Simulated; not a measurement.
# C₂H₇NS: one molecule under many settings, part 2 of 2

Gaussian basis; the settings change from run to run.

## Step 7: HSE06/x2c-TZVPPall

This run has a grid of angular degree 23.

Contents of in.yaml:

```yaml
crystal:
  periodic: [false, false, false]
  atoms:
    - {symbol: C, position_ang: [-0.597197, 1.453274, 0.100683]}
    - {symbol: N, position_ang: [-0.449431, 0.091561, 0.564961]}
    - {symbol: C, position_ang: [0.590636, -0.626794, -0.117193]}
    - {symbol: S, position_ang: [0.750667, -2.262816, 0.661067]}
    - {symbol: H, position_ang: [-1.426107, 1.929227, 0.626954]}
    - {symbol: H, position_ang: [-0.779164, 1.541595, -0.983105]}
    - {symbol: H, position_ang: [0.309560, 2.018914, 0.331861]}
    - {symbol: H, position_ang: [-1.320851, -0.418090, 0.490913]}
    - {symbol: H, position_ang: [1.525865, -0.073435, -0.000546]}
    - {symbol: H, position_ang: [0.417519, -0.772754, -1.194528]}
    - {symbol: H, position_ang: [1.044002, -2.937783, -0.460366]}
basis:
  gaussian: {orbitals: x2c-TZVPPall, final_grid: {core_spheres: 8, valence_spheres: 7, degree: 23}}
hamiltonian: {xc: {name: HSE06}}
output: {forces: true}
```

Launch:

```console
dft run in.yaml --threads 2 --pin off --events-out ev --progress --plain --max-ram 4352MiB
```

Output, cut to the lines that bear on the results:

```text
Functional definition: HSE06
  name "HSE06"
  cite "Heyd, Scuseria & Ernzerhof, J. Chem. Phys. 118, 8207 (2003) doi:10.1063/1.1564060"
  cite "Krukau, Vydrov, Izmaylov & Scuseria, J. Chem. Phys. 125, 224106 (2006) doi:10.1063/1.2404663"
  cite "Heyd & Scuseria, J. Chem. Phys. 120, 7274 (2004) doi:10.1063/1.1668634"
  cite "Ernzerhof & Perdew, J. Chem. Phys. 109, 3313 (1998) doi:10.1063/1.476928"
  cite "Perdew, Burke & Ernzerhof, Phys. Rev. Lett. 77, 3865 (1996) doi:10.1103/PhysRevLett.77.3865"
  parent pbe
[...]
  # The whole range is PBE's own exchange, as in plane waves. The composition of these papers is wPBEh.
[...]
1235 factors; their error is unknown
107 factors; integrals over basis functions are off by at most 5.1e-7 eV
[...]
Atom 1 at    -0.449431     0.091561     0.564961 Å, force    -0.033862    -0.011991     0.016794 eV/Å
Atom 2 at     0.590636    -0.626794    -0.117193 Å, force     0.036360     0.012802    -0.045844 eV/Å
Atom 3 at     0.750667    -2.262816     0.661067 Å, force     0.003770    -0.035804     0.009531 eV/Å
Atom 4 at    -1.426107     1.929227     0.626954 Å, force     0.014248    -0.007721    -0.010722 eV/Å
Atom 5 at    -0.779164     1.541595    -0.983105 Å, force     0.004237     0.003133     0.023673 eV/Å
Atom 6 at     0.309560     2.018914     0.331861 Å, force    -0.019882    -0.006235    -0.001702 eV/Å
Atom 7 at    -1.320851    -0.418090     0.490913 Å, force     0.032083     0.012942     0.000063 eV/Å
Atom 8 at     1.525865    -0.073435    -0.000546 Å, force    -0.028422    -0.002691     0.000276 eV/Å
Atom 9 at     0.417519    -0.772754    -1.194528 Å, force     0.000547     0.001016     0.024877 eV/Å
Atom 10 at     1.044002    -2.937783    -0.460366 Å, force    -0.004889     0.002850     0.002754 eV/Å
Dipole moment:    -0.106704     0.200216    -0.401945 e Å
```

It took 4.7 s on 2 threads of AMD EPYC 7B13, shared host; peak memory 0.61 GiB.

Largest force 0.060 eV/Å, dipole 2.22 D.

## Step 8: B2PLYP/aug-cc-pVTZ

Set apart from the defaults: coordinates scaled by 1.25, density fitting with def2-universal-jkfit, high accuracy.

Contents of in.yaml:

```yaml
crystal:
  periodic: [false, false, false]
  atoms:
    - {symbol: C, position_ang: [-0.746496, 1.816593, 0.125854]}
    - {symbol: N, position_ang: [-0.561788, 0.114452, 0.706201]}
    - {symbol: C, position_ang: [0.738295, -0.783492, -0.146492]}
    - {symbol: S, position_ang: [0.938334, -2.828520, 0.826334]}
    - {symbol: H, position_ang: [-1.782634, 2.411534, 0.783693]}
    - {symbol: H, position_ang: [-0.973954, 1.926994, -1.228881]}
    - {symbol: H, position_ang: [0.386950, 2.523643, 0.414826]}
    - {symbol: H, position_ang: [-1.651063, -0.522613, 0.613642]}
    - {symbol: H, position_ang: [1.907331, -0.091793, -0.000683]}
    - {symbol: H, position_ang: [0.521899, -0.965943, -1.493160]}
    - {symbol: H, position_ang: [1.305002, -3.672229, -0.575458]}
basis:
  gaussian: {orbitals: aug-cc-pVTZ, fitting: {mean_field: def2-universal-jkfit}}
hamiltonian: {xc: {name: B2PLYP}}
accuracy: high
output: {forces: true}
```

Same command.

Output, cut to the lines that bear on the results:

```text
Functional definition: B2PLYP
  name "B2PLYP"
  cite "Grimme, J. Chem. Phys. 124, 034108 (2006) doi:10.1063/1.2148954"
  cite "Becke, Phys. Rev. A 38, 3098 (1988) doi:10.1103/PhysRevA.38.3098"
  cite "Lee, Yang & Parr, Phys. Rev. B 37, 785 (1988) doi:10.1103/PhysRevB.37.785"
[...]
481 factors; integrals over basis functions are off by at most 1.3e0 eV
[...]
mean field -14491.59370877 eV, -532.5562460423 hartree, gradient 5.1e-8 eV, S^2 0.000000; 0 other end points of the search recorded, 0 dependent functions left out
8 core orbitals not correlated: weight in the atoms' cores, before any rotation towards them, 1.000 or more for the frozen orbitals, at most 0.000 for the correlated occupied ones
reference -14491.59374411 eV, -532.5562473411 hartree; 13, 13 occupied and 328, 328 virtual orbitals, 481 factors
second order -28.03594809 eV of doubles, -0.00000000 eV of singles
[...]
Atom 1 at    -0.561788     0.114452     0.706201 Å, force    -0.963100    -0.693323    -1.872045 eV/Å
Atom 2 at     0.738295    -0.783492    -0.146492 Å, force     0.130572     1.431906    -1.505295 eV/Å
Atom 3 at     0.938334    -2.828520     0.826334 Å, force     0.461273     0.992902    -4.365273 eV/Å
Atom 4 at    -1.782634     2.411534     0.783693 Å, force     3.456054    -2.296896    -2.096860 eV/Å
Atom 5 at    -0.973954     1.926994    -1.228881 Å, force     0.736610    -0.458458     4.443581 eV/Å
Atom 6 at     0.386950     2.523643     0.414826 Å, force    -3.736181    -2.671342    -0.871963 eV/Å
Atom 7 at    -1.651063    -0.522613     0.613642 Å, force     4.285226     2.569774    -0.394446 eV/Å
Atom 8 at     1.907331    -0.091793    -0.000683 Å, force    -4.020306    -2.352462    -0.218754 eV/Å
Atom 9 at     0.521899    -0.965943    -1.493160 Å, force     0.613600     0.446733     4.447760 eV/Å
Atom 10 at     1.305002    -3.672229    -0.575458 Å, force    -0.886729     2.112921     3.166580 eV/Å
Dipole moment:    -0.081760     0.266893    -0.421467 e Å
```

Run time: 52 s. Hardware: 2 threads of AMD EPYC 7B13, shared host; peak memory 0.88 GiB.

Largest force 5.012 eV/Å, dipole 2.43 D.

## Step 9: revPBE/def2-TZVPP

Set apart from the defaults: high accuracy.

Contents of in.yaml:

```yaml
crystal:
  periodic: [false, false, false]
  atoms:
    - {symbol: C, position_ang: [-0.597197, 1.453274, 0.100683]}
    - {symbol: N, position_ang: [-0.449431, 0.091561, 0.564961]}
    - {symbol: C, position_ang: [0.590636, -0.626794, -0.117193]}
    - {symbol: S, position_ang: [0.750667, -2.262816, 0.661067]}
    - {symbol: H, position_ang: [-1.426107, 1.929227, 0.626954]}
    - {symbol: H, position_ang: [-0.779164, 1.541595, -0.983105]}
    - {symbol: H, position_ang: [0.309560, 2.018914, 0.331861]}
    - {symbol: H, position_ang: [-1.320851, -0.418090, 0.490913]}
    - {symbol: H, position_ang: [1.525865, -0.073435, -0.000546]}
    - {symbol: H, position_ang: [0.417519, -0.772754, -1.194528]}
    - {symbol: H, position_ang: [1.044002, -2.937783, -0.460366]}
basis:
  gaussian: {orbitals: def2-TZVPP}
hamiltonian: {xc: {name: revPBE}}
accuracy: high
output: {forces: true}
```

Same command.

Output, cut to the lines that bear on the results:

```text
Functional definition: revPBE
  name "revPBE"
  cite "Zhang & Yang, Phys. Rev. Lett. 80, 890 (1998) doi:10.1103/PhysRevLett.80.890"
  cite "Perdew, Burke & Ernzerhof, Phys. Rev. Lett. 77, 3865 (1996) doi:10.1103/PhysRevLett.77.3865"
[...]
4199 factors; integrals over basis functions are off by at most 2.3e-8 eV
[...]
mean field -14511.89317345 eV, -533.3022376097 hartree, gradient 4.4e-8 eV, S^2 0.000000; 0 other end points of the search recorded, 0 dependent functions left out
[...]
reference -14511.89317822 eV, -533.3022377851 hartree; 21, 21 occupied and 212, 212 virtual orbitals, 4199 factors
Total energy: -14511.89317822 eV, -533.3022377851 hartree
Atom 0 at    -0.597197     1.453274     0.100683 Å, force    -0.063106     0.280466    -0.059714 eV/Å
Atom 1 at    -0.449431     0.091561     0.564961 Å, force    -0.033017    -0.017337     0.464785 eV/Å
Atom 2 at     0.590636    -0.626794    -0.117193 Å, force     0.166116    -0.013492    -0.196866 eV/Å
Atom 3 at     0.750667    -2.262816     0.661067 Å, force     0.015234    -0.352481     0.455710 eV/Å
Atom 4 at    -1.426107     1.929227     0.626954 Å, force    -0.197858     0.128087     0.114967 eV/Å
Atom 5 at    -0.779164     1.541595    -0.983105 Å, force    -0.051496     0.068366    -0.275395 eV/Å
Atom 6 at     0.309560     2.018914     0.331861 Å, force     0.201106     0.154076     0.044665 eV/Å
Atom 7 at    -1.320851    -0.418090     0.490913 Å, force    -0.321579    -0.183393    -0.017174 eV/Å
Atom 8 at     1.525865    -0.073435    -0.000546 Å, force     0.227511     0.140731     0.011710 eV/Å
Atom 9 at     0.417519    -0.772754    -1.194528 Å, force    -0.003186    -0.051554    -0.296839 eV/Å
Atom 10 at     1.044002    -2.937783    -0.460366 Å, force     0.060275    -0.153468    -0.245850 eV/Å
Dipole moment:    -0.109541     0.202019    -0.379700 e Å
```

Run time: 20 s. Hardware: 2 threads of AMD EPYC 7B13, shared host; peak memory 1.4 GiB.

Largest force 0.576 eV/Å, dipole 2.13 D.

## Step 10: SVWN5/cc-pVTZ-DK

Options: multiplicity 3, the search for lower states set to full.

Edit in.yaml of step 9 so:

```diff
@@ -15,5 +15,6 @@
 basis:
-  gaussian: {orbitals: def2-TZVPP}
-hamiltonian: {xc: {name: revPBE}}
-accuracy: high
+  gaussian: {orbitals: cc-pVTZ-DK}
+magnetization: {spin_polarized: true, initial_magnetization: 2}
+hamiltonian: {xc: {name: SVWN5}}
+scf: {lower_state_search: full}
 output: {forces: true}
```

Same command.

Output, cut to the lines that bear on the results:

```text
Functional definition: SVWN5
  name "SVWN5"
  cite "Dirac, Proc. Camb. Phil. Soc. 26, 376 (1930) doi:10.1017/S0305004100016108"
  cite "Slater, Phys. Rev. 81, 385 (1951) doi:10.1103/PhysRev.81.385"
  cite "Vosko, Wilk & Nusair, Can. J. Phys. 58, 1200 (1980) doi:10.1139/p80-159"
[...]
1198 factors; their error is unknown
[...]
mean field -14471.03601970 eV, -531.8007649036 hartree, gradient 3.4e-5 eV, S^2 2.001280; 10 other end points of the search recorded, 0 dependent functions left out
[...]
reference -14471.03605841 eV, -531.8007663261 hartree; 22, 20 occupied and 200, 202 virtual orbitals, 1198 factors
Total energy: -14471.03605841 eV, -531.8007663261 hartree
Relativity: scalar
Atom 0 at    -0.597197     1.453274     0.100683 Å, force     0.207120    -0.066577     0.597109 eV/Å
Atom 1 at    -0.449431     0.091561     0.564961 Å, force     1.160131     0.156560    -1.986552 eV/Å
Atom 2 at     0.590636    -0.626794    -0.117193 Å, force    -0.738851     0.497412     1.050787 eV/Å
Atom 3 at     0.750667    -2.262816     0.661067 Å, force    -0.511802     0.082146     3.582557 eV/Å
Atom 4 at    -1.426107     1.929227     0.626954 Å, force    -0.360738     0.123893     0.229701 eV/Å
Atom 5 at    -0.779164     1.541595    -0.983105 Å, force     0.000089    -0.209337    -0.166826 eV/Å
Atom 6 at     0.309560     2.018914     0.331861 Å, force     0.240073     0.126906     0.017692 eV/Å
Atom 7 at    -1.320851    -0.418090     0.490913 Å, force    -0.749711    -0.516985     0.285119 eV/Å
Atom 8 at     1.525865    -0.073435    -0.000546 Å, force     0.595306     0.118669    -0.075440 eV/Å
Atom 9 at     0.417519    -0.772754    -1.194528 Å, force    -0.335353    -0.012241    -0.973995 eV/Å
Atom 10 at     1.044002    -2.937783    -0.460366 Å, force     0.493735    -0.300446    -2.560152 eV/Å
Dipole moment:    -0.132415     0.444229    -0.104648 e Å
```

Wall time 14 s (2 threads of AMD EPYC 7B13, shared host); peak memory 0.67 GiB.

Largest force 3.620 eV/Å, dipole 2.28 D, ⟨S²⟩ 2.001.

## Step 11: All runs side by side

```tsv
level	charge	multiplicity	geometry	functions	energy (eV)	time
r2SCAN50/6-31++G**	0	3	relaxed	122	-14504.073	11 s
HSE06/6-31++G**	0	1	relaxed, point charge	122	-14504.710	3 s
B2GP-PLYP/def2-SVP	0	1	relaxed	95	-14496.605	3.9 s
B3LYP/def2-mTZVPP	0	1	relaxed	124	-14515.229	2.4 s
wB97M-V/6-31++G**	0	1	relaxed	122	-14510.410	6.5 s
HSE06/x2c-TZVPPall	0	1	relaxed	233	-14537.664	4.7 s
B2PLYP/aug-cc-pVTZ	0	1	scaled	349	-14499.163	52 s
revPBE/def2-TZVPP	0	1	relaxed	233	-14511.893	20 s
SVWN5/cc-pVTZ-DK	0	3	relaxed	222	-14471.036	14 s
```

## Step 12: What came out

What follows sums up all 2 parts.

| quantity | value |
| --- | --- |
| runs | 9 |
| quickest | B3LYP/def2-mTZVPP, 2.4 s |
| slowest | B2PLYP/aug-cc-pVTZ, 52 s |
| spread of total energies, same state and geometry | 41.1 eV |
| dipole, same state and geometry | 2.13 to 2.32 D |

In words: B2PLYP/aug-cc-pVTZ took 22 times as long as B3LYP/def2-mTZVPP. The jobs differ in tasks and options as well as level. The totals spread over 41 eV; they can't be compared across methods or bases. Some of these runs are scalar-relativistic and others not, which shifts the totals of all-electron atoms past neon by eV; core potentials, where a basis has them, take the core out of the total altogether. At the PBE0-D4/def2-TZVP geometry and in the same state, runs without warnings or point charges leave forces up to 0.59 eV/Å (B3LYP/def2-mTZVPP), against 5.0 eV/Å where the atoms were moved. At that geometry and state the dipole changes by 9 % between the lowest and highest value.
